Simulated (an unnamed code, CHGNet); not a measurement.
## Ladder of methods for the equilibrium lattice constant a of skutterudite CoSb₃

Reference value: 9.037 Å (measured, room temperature, not corrected to a static lattice; as tabulated in Alexeev et al. (2016), arXiv:1601.07731).

Q: Put these levels in order of the equilibrium lattice constant a that they give for skutterudite CoSb₃, smallest first: CHGNet-r²SCAN, PBE (unnamed code), PBE0 (unnamed code), PBEsol-D3(BJ) (unnamed code).

A: PBEsol-D3(BJ) (8.880 Å), PBE0 (9.001 Å), CHGNet-r²SCAN (9.055 Å), PBE (9.117 Å)

Differences against the reference: CHGNet-r²SCAN +0.20 %, PBE +0.89 %, PBEsol-D3(BJ) -1.74 %, PBE0 -0.40 %.

The measured value isn't corrected to a static lattice, so vibrations enter the comparison. A static lattice is as a rule a little smaller than the measured one. The crystal itself was run without spin with PBEsol-D3(BJ), PBE0, PBE; a magnetic state was not tried in these runs. Cutoffs and k meshes differ between the levels. The unnamed code's density-functional and Hartree–Fock values are scalar-relativistic unless marked +SOC, with PAW data made under PBE.

Machine-learned potentials (CHGNet-r²SCAN) are trained on DFT data: a solid inside that data is no test of them.

Differences are worked out from the printed values.
